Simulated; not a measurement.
According to PBE+D3(BJ) in a plane-wave PAW code, Al in the fcc (Cu type) structure (Fm-3m) relaxes to a = 3.982 Å. Al has 12 nearest neighbours from 2.82 Å (cuboctahedral).

Electronic character: metallic (no gap).

The bulk modulus is 85.5 GPa. The relaxed-ion elastic constants in GPa are C11 = 129, C12 = 65.9, C44 = 41.2. The elastic constants imply a Debye temperature near 479 K.

Measured, for comparison: a (Å) 4.018 [static lattice; 0 K; as given in Daniel Mejia-Rodriguez, S. B. Trickey, Physical review. B. (2018), arXiv:1807.09216] against 3.982; B₀ (GPa) 80.8 [static lattice; 0 K; as given in H. Levämäki, M. P. J. Punkkinen, K. Kokko et al., Physical Review B (2014), arXiv:1402.3671] against 85.5; C11 (GPa) 114 [0 K or low temperature; 0 K; as given in Changle Li, Song Lu, Levente Vitos, Scripta Materialia (2021), arXiv:2102.01972] against 129. The calculation is for a static lattice.

Symmetry was held in the PBE+D3(BJ) relaxation. The pairwise dispersion correction was not fitted to metals. As this level gives no gap, shear constants depend on the k-mesh and smearing (Fermi–Dirac, 0.1 eV here).

Potentials: the earlier of the program's two PAW sets.
